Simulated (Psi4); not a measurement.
**C3H2N2 (malononitrile): wB97M-V/cc-pVDZ**

Aim: the vertical ionisation energy of C3H2N2 (malononitrile) at wB97M-V/cc-pVDZ, from 2 runs. 

The results are computed with Psi4 1.11.

**The experiment to reproduce.**

From NIST CCCBDB, for the gas: dipole moment 3.73 D.

The results are compared with them further down.

## 1. The molecule

C3H2N2 has 7 atoms, charge 0, and is taken as a singlet. SMILES: `N#CCC#N`. The shape is that of a PBE0-D4/def2-TZVP optimisation.

Bond lengths: N1–C2 1.147 Å, C2–C3 1.458 Å, C3–C4 1.458 Å, C4–N5 1.147 Å, C3–H6 1.094 Å, C3–H7 1.094 Å. Angles: N1–C2–C3 178.6°, C2–C3–C4 112.8°, C3–C4–N5 178.6°, C2–C3–H6 109.1°, C2–C3–H7 109.1°, C4–C3–H6 109.1°, C4–C3–H7 109.1°, H6–C3–H7 107.4°.

## 2. A single-point energy at wB97M-V/cc-pVDZ

File c3h2n2.json:

```json
{
  "schema_name": "qcschema_input",
  "schema_version": 1,
  "molecule": {
    "schema_name": "qcschema_molecule",
    "schema_version": 2,
    "symbols": ["N", "C", "C", "C", "N", "H", "H"],
    "geometry": [-1.1067181, -4.19808328, 1.24325082, -0.73916637, -2.08916782, 0.89871595, -0.30725057, 0.60433441, 0.51479919, 1.2247504, 1.13387347, -1.71263989, 2.42699416, 1.60107046, -3.45553429, 0.6313386, 1.38488579, 2.18406987, -2.12996701, 1.56308696, 0.32730056],
    "molecular_charge": 0,
    "molecular_multiplicity": 1,
    "fix_symmetry": "c1"
  },
  "driver": "energy",
  "model": {
    "method": "wb97m-v",
    "basis": "cc-pVDZ"
  },
  "keywords": {
    "puream": true,
    "e_convergence": 1e-09,
    "d_convergence": 1e-08,
    "scf_type": "pk",
    "dft_radial_points": 99,
    "dft_spherical_points": 590
  }
}
```

The run is started by

```sh
$ psi4 --qcschema c3h2n2.json -n 1 --memory 2200MB
```

stdout:

```text
[...]
  Running in c1 symmetry.
[...]
  Nuclear repulsion =  125.494772572845463
[...]
  Multiplicity = 1
[...]
  Nalpha       = 17
  Nbeta        = 17
[...]
    Number of basis functions: 80
[...]
   @RKS iter   1:  -224.73911818174142   -9.40784e-01   7.68564e-03 ADIIS/DIIS
[...]
   @RKS iter  12:  -224.92458787848841   -9.09495e-13   2.91914e-09 DIIS
[...]
    Orbital Energies [Eh]
    ---------------------
    Doubly Occupied:
       1A    -14.548377     2A    -14.548374     3A    -10.474038
       4A    -10.427750     5A    -10.427730     6A     -1.071497
       7A     -1.058110     8A     -0.961561     9A     -0.706452
      10A     -0.655636    11A     -0.628801    12A     -0.500975
      13A     -0.495852    14A     -0.473544    15A     -0.467680
      16A     -0.458077    17A     -0.447058
[...]
  @RKS Final Energy:  -224.92458787848841
   => Energetics <=
    Nuclear Repulsion Energy =            125.4947725728454628
    One-Electron Energy =                -550.4658253250811413
    Two-Electron Energy =                 221.7510977410057649
    DFT Exchange-Correlation Energy =     -21.8416718376701873
    Empirical Dispersion Energy =           0.0000000000000000
    VV10 Nonlocal Energy =                  0.1370389704116684
    Total Energy =                       -224.9245878784884098
[...]
 Multipole Moments:
 ------------------------------------------------------------------------------------
     Multipole            Electronic (a.u.)      Nuclear  (a.u.)        Total (a.u.)
 ------------------------------------------------------------------------------------
 L = 1.  Multiply by 2.5417464519 to convert [e a0] to [Debye]
 Dipole X            :          0.5181043           -1.0318886           -0.5137843
 Dipole Y            :         -1.0192244            2.0298453            1.0106209
 Dipole Z            :         -0.8683189            1.7292235            0.8609046
 Magnitude           :                                                    1.4235468
[...]
```

The result, in JSON:

```text
{
 "driver": "energy",
 "model": {
  "method": "wb97m-v",
  "basis": "cc-pVDZ"
 },
 "success": true,
 "return_result": -224.9245878784884,
 "properties": {
  "calcinfo_nbasis": 80,
  "calcinfo_nmo": 80,
  "calcinfo_nalpha": 17,
  "calcinfo_nbeta": 17,
  "calcinfo_natom": 7,
  "nuclear_repulsion_energy": 125.49477257284546,
  "return_energy": -224.9245878784884,
  "scf_one_electron_energy": -550.4658253250811,
  "scf_two_electron_energy": 221.75109774100576,
  "scf_vv10_energy": 0.13703897041166838,
  "scf_xc_energy": -21.841671837670187,
  "scf_dipole_moment": [-0.5137843117326755, 1.0106208676225283, 0.8609045875946939],
  "scf_total_energy": -224.9245878784884,
  "scf_iterations": 12
 }
}
```

Run time: 2.8 min. Hardware: 1 thread of AMD EPYC 7R43 (Zen 3), shared host; peak memory 1.4 GiB.

## 3. The doublet cation at the same level

File input.dat:

```
memory 2.2 GB

molecule molecule1 {
  1 2
  N     -0.585650    -2.221530     0.657900
  C     -0.391150    -1.105540     0.475580
  C     -0.162590     0.319800     0.272420
  C      0.648110     0.600020    -0.906290
  N      1.284310     0.847250    -1.828590
  H      0.334090     0.732850     1.155760
  H     -1.127130     0.827150     0.173200
  units angstrom
  symmetry c1
  no_reorient
  no_com
}

set basis cc-pVDZ
set reference uks
set puream true
set e_convergence 1e-09
set d_convergence 1e-08
set scf_type pk
set dft_radial_points 99
set dft_spherical_points 590
set maxiter 100

energy("wb97m-v")
```

The run is started by

```sh
$ psi4 -i input.dat -o output.dat -n 1
```

output.dat:

```text
[...]
  Running in c1 symmetry.
[...]
  Nuclear repulsion =  125.494772489757111
[...]
  Multiplicity = 2
[...]
  Nalpha       = 17
  Nbeta        = 16
[...]
    Number of basis functions: 80
[...]
   @UKS iter   1:  -224.33037890831378   -5.32044e-01   6.09851e-03 ADIIS/DIIS
[...]
   @UKS iter  16:  -224.46323809775231   -1.08002e-12   3.45360e-09 DIIS
[...]
   @S^2 Observed:                7.645382789E-01
[...]
    Orbital Energies [Eh]
    ---------------------
    Alpha Occupied:
       1A    -14.835352     2A    -14.835347     3A    -10.729327
       4A    -10.702603     5A    -10.702583     6A     -1.352526
       7A     -1.343624     8A     -1.221536     9A     -0.963035
      10A     -0.907998    11A     -0.883864    12A     -0.758605
      13A     -0.753443    14A     -0.751082    15A     -0.729305
      16A     -0.723038    17A     -0.722248
    Alpha Virtual:
      18A     -0.169218    19A     -0.161508    20A     -0.140741
      21A     -0.123479    22A     -0.102154    23A     -0.023742
      24A     -0.005514    25A      0.042626    26A      0.120122
[...]
  @UKS Final Energy:  -224.46323809775231
   => Energetics <=
    Nuclear Repulsion Energy =            125.4947724897571106
    One-Electron Energy =                -541.4677447784000606
    Two-Electron Energy =                 213.0218729328374820
    DFT Exchange-Correlation Energy =     -21.6463735219634046
    Empirical Dispersion Energy =           0.0000000000000000
    VV10 Nonlocal Energy =                  0.1342347800165418
    Total Energy =                       -224.4632380977523098
[...]
 Multipole Moments:
 ------------------------------------------------------------------------------------
     Multipole            Electronic (a.u.)      Nuclear  (a.u.)        Total (a.u.)
 ------------------------------------------------------------------------------------
 L = 1.  Multiply by 2.5417464519 to convert [e a0] to [Debye]
 Dipole X            :         -9.0719407            8.8133047           -0.2586360
 Dipole Y            :         17.8456429          -17.3368766            0.5087663
 Dipole Z            :         15.2026898          -14.7693624            0.4333274
 Magnitude           :                                                    0.7165950
[...]
```

Wall time 4.2 min (1 thread of AMD EPYC 7R43 (Zen 3), shared host); peak memory 1.4 GiB.

## 4. Outcome

Level: wB97M-V/cc-pVDZ.

| quantity | value |
| --- | --- |
| singlet C3H2N2: total energy | -224.92459 Eh |
| singlet C3H2N2: dipole moment | 3.62 D |
| singlet C3H2N2: HOMO energy | -12.17 eV |
| singlet C3H2N2: LUMO energy | 2.08 eV |
| singlet C3H2N2: HOMO–LUMO gap | 14.25 eV |
| doublet cation: total energy | -224.46324 Eh |
| doublet cation: HOMO energy (highest over α and β) | -18.09 eV |
| doublet cation: LUMO energy (lowest over α and β) | -12.93 eV |
| doublet cation: ⟨S²⟩ | 0.765 |
| vertical ionisation energy (to the doublet cation) | 12.554 eV |

**Reading.** The vertical ionisation energy comes to 12.55 eV (290 kcal/mol). The negative HOMO energy of the first species, 12.17 eV, lies 0.39 eV below that difference. At wB97M-V/cc-pVDZ: The measured dipole moment is 3.73 D (NIST CCCBDB); the computed value is 0.11 D (3.0 %) too low.
